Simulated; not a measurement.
In plane-wave PAW PBE+D3(BJ), Yb in the fcc (Cu type) structure (Fm-3m) relaxes to a = 5.090 Å. Yb has 12 nearest neighbours from 3.60 Å (cuboctahedral).

Electronic character: metallic (no gap). The magnetic state found is non-magnetic (starting moments vanished).

The bulk modulus is 21.0 GPa. The relaxed-ion elastic constants in GPa are C11 = 23.9, C12 = 18.5, C44 = 25.0. The elastic constants imply a Debye temperature near 116 K.

Measured, for comparison: B₀ (GPa) 16.3 [temperature not stated; as given in doi:10.1007/BF02743909 (ytterbium under pressure), abstract] against 21.0. The calculation is for a static lattice.

The cell was relaxed with PBE+D3(BJ) under the symmetry of its start. The workflow began spin-polarised and lost its moments. The volume lies over 15 % below that of the usual cell of this phase: another minimum, or an error of the functional. The 4f shell is in the valence. No Hubbard U is applied. The pairwise dispersion correction was not fitted to metals. As this level gives no gap, shear constants depend on the k-mesh and smearing (Fermi–Dirac, 0.1 eV here). Spin–orbit coupling is left out wherever it is not named.

Potentials: the later of the program's two PAW sets.
